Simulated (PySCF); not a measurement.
# CH4O (methanol): revPBE/def2-TZVP

Aim: the energy change on altering one bond length of CH4O (methanol) at revPBE/def2-TZVP, from 2 runs. 

Program for the calculation: PySCF 2.14.0.

1 further run of the same task is left out (set aside as unsound or not needed).

**What was measured.**

From NIST CCCBDB, for the gas: dipole moment 1.7 D.

The results are compared with them further down.

## (1) The structure to begin with

CH4O has 6 atoms, charge 0, and is taken as a singlet. As SMILES, `CO`. Geometry: relaxed at PBE0-D4/def2-TZVP.

Bond lengths: C1–O2 1.409 Å, C1–H3 1.090 Å, C1–H4 1.097 Å, C1–H5 1.097 Å, O2–H6 0.959 Å. Angles: C1–O2–H6 108.5°, O2–C1–H3 107.0°, O2–C1–H4 112.4°, O2–C1–H5 112.4°, H3–C1–H4 108.1°, H3–C1–H5 108.1°, H4–C1–H5 108.6°.

## (2) A single-point energy at revPBE/def2-TZVP

run.py reads:

```python
from pyscf import gto, dft

molecule = gto.Mole()
molecule.atom = '''
C     -0.167052    -0.391929    -0.520997
O     -0.311805     0.598098     1.946607
H     -1.634046    -1.830011    -0.682002
H      1.660691    -1.291817    -0.905557
H     -0.515328     1.047664    -1.971740
H      0.967729     1.867994     2.133690
'''
molecule.spin = 0
molecule.charge = 0
molecule.verbose = 3
molecule.basis = 'def2-tzvp'
molecule.max_memory = 1860
molecule.unit = 'bohr'
molecule.build()

mf = dft.RKS(molecule, xc='revpbe')
mf.conv_tol = 1e-10
mf.grids.level = 5
mf.kernel()
if not mf.converged:
    mf = mf.newton().run(mf.mo_coeff, mf.mo_occ)

etot = mf.e_tot
print('E = %.10f Eh' % etot)
```

The run is started by

```
$ OMP_NUM_THREADS=1 python run.py
```

Log:

```text
converged SCF energy = -115.733448699437
E = -115.7334486994 Eh
```

Wall time 16 s (1 thread of Intel Xeon at 2.70GHz, shared host); peak memory 0.41 GiB.

## (3) The distorted shape

run.py reads:

```python
from pyscf import gto, dft

mol = gto.Mole()
mol.atom = [
    ('C', (-0.291520, -0.408990, -0.305399)),
    ('O', (-0.368120, 0.114910, 1.000401)),
    ('H', (-1.067820, -1.169990, -0.390599)),
    ('H', (0.675680, -0.885190, -0.508899)),
    ('H', (-0.475820, 0.352810, -1.073099)),
    ('H', (0.512100, 0.988500, 1.129100)),
]
mol.verbose = 3
mol.max_memory = 1860
mol.basis = 'def2-tzvp'
mol.spin = 0
mol.build()

myscf = dft.RKS(mol, xc='revpbe')
myscf.grids.level = 5
myscf.conv_tol = 1e-10
myscf.kernel()
if not myscf.converged:
    myscf = myscf.newton().run(myscf.mo_coeff, myscf.mo_occ)

energy = myscf.e_tot
print('E = %.10f Eh' % energy)
```

The run is started by

```
$ OMP_NUM_THREADS=1 python run.py
```

Log:

```text
converged SCF energy = -115.696269081797
E = -115.6962690818 Eh
```

It took 18 s on 1 thread of Intel Xeon at 2.70GHz, shared host; peak memory 0.41 GiB.

## (4) Outcome

Level: revPBE/def2-TZVP.

| quantity | value |
| --- | --- |
| first shape: total energy | -115.73345 Eh |
| first shape: dipole moment | 1.58 D |
| first shape: HOMO energy | -6.11 eV |
| first shape: LUMO energy | 0.27 eV |
| first shape: HOMO–LUMO gap | 6.38 eV |
| distorted shape: total energy | -115.69627 Eh |
| distorted shape: dipole moment | 1.61 D |
| distorted shape: HOMO energy | -5.92 eV |
| distorted shape: LUMO energy | -1.47 eV |
| distorted shape: HOMO–LUMO gap | 4.45 eV |
| energy change with the O2–H6 bond stretched from 0.959 to 1.247 Å | 1.012 eV |

**Reading.** With the O2–H6 bond stretched from 0.959 to 1.247 Å the energy rises by 1.01 eV (98 kJ/mol). The first shape isn't relaxed at this level, so the change isn't measured from a minimum. Mulliken charges (first shape) run from -0.43 on O2 to +0.29 on H6. Experiment gives 1.70 D for the dipole moment (NIST CCCBDB), so the computed value is 0.12 D (7 %) too low.
